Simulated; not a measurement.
With r²SCAN in a plane-wave PAW code, SrTiO$_{3}$ in the cubic perovskite structure (Pm-3m) relaxes to a = 3.907 Å. Sr has 12 nearest neighbours from 2.76 Å (cuboctahedral); Ti has 6 nearest neighbours from 1.95 Å (octahedral). Its formation energy from the elements is -3.43 eV/atom, with no fitted shifts.

The Kohn–Sham gap is 2.26 eV (indirect). The valence maximum lies at R and the conduction minimum at Γ. HSE06 on the same cell gives 3.32 eV. Gap from r²SCAN with spin–orbit coupling: 2.24 eV.

An equation-of-state fit gives a bulk modulus of 189 GPa. Bader charges are Sr +1.63, Ti +2.34, O -1.32 e.

Measured, for comparison: gap (eV) 3.59 [indirect; static lattice; as given in Anna Miglio, Véronique Brousseau-Couture, Emile Godbout et al., npj Computational Materials (2020), arXiv:2011.12765] against 2.26 (2.24 with spin–orbit coupling); HSE06 3.32; a (Å) 3.890 [0 K or low temperature; 0 K; as given in D. I. Bilc, R. Orlando, R. Shaltaf et al., Physical Review B (2008), arXiv:0805.0753] against 3.907. The calculation is for a static lattice.

The r²SCAN relaxation kept the symmetry of its start. No spin polarisation was allowed. The references are the lowest solids computed at this level, not always the standard phases (solids in place of the gases). Scalar-relativistic: spin–orbit coupling is off unless named, which matters more the heavier the elements.

Potentials: the later of the program's two PAW sets.
